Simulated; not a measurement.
B20 (FeSi-type) FeSi was calculated with LDA (PAW).

Numerical settings: plane-wave cutoff 520 eV, 8×8×8 k mesh, Fermi–Dirac smearing 0.01 eV, no spin polarisation, scalar-relativistic PAW data made under PBE.

Response to compression and expansion:

Shape and atoms are relaxed at each volume.

```json
[
 {"V (Å³/atom)": "10.007", "P (GPa)": "11.28", "direct gap at Γ (eV)": "0.804", "smallest gap on the k mesh (eV)": "0.133"},
 {"V (Å³/atom)": "10.215", "P (GPa)": "5.32", "direct gap at Γ (eV)": "0.776", "smallest gap on the k mesh (eV)": "0.134"},
 {"V (Å³/atom)": "10.424", "P (GPa)": "0.00", "direct gap at Γ (eV)": "0.750", "smallest gap on the k mesh (eV)": "0.137"},
 {"V (Å³/atom)": "10.632", "P (GPa)": "-4.74", "direct gap at Γ (eV)": "0.725", "smallest gap on the k mesh (eV)": "0.140"},
 {"V (Å³/atom)": "10.840", "P (GPa)": "-8.95", "direct gap at Γ (eV)": "0.702", "smallest gap on the k mesh (eV)": "0.143"}
]
```

The fundamental gap (0.12 eV at the equilibrium volume, with added k points) lies elsewhere than Γ–Γ. The 8×8×8 mesh overestimates it there by more than the mesh gap changes over the whole series, so the mesh gaps don't settle whether the fundamental gap grows or shrinks with volume.

Measured, for comparison: band gap 0.05 eV (temperature not stated, no zero-point or thermal correction, indirect, transport; lower end of the printed range; as tabulated in Tomczak (2018), arXiv:1802.07220).

The program is a code for electronic structure.
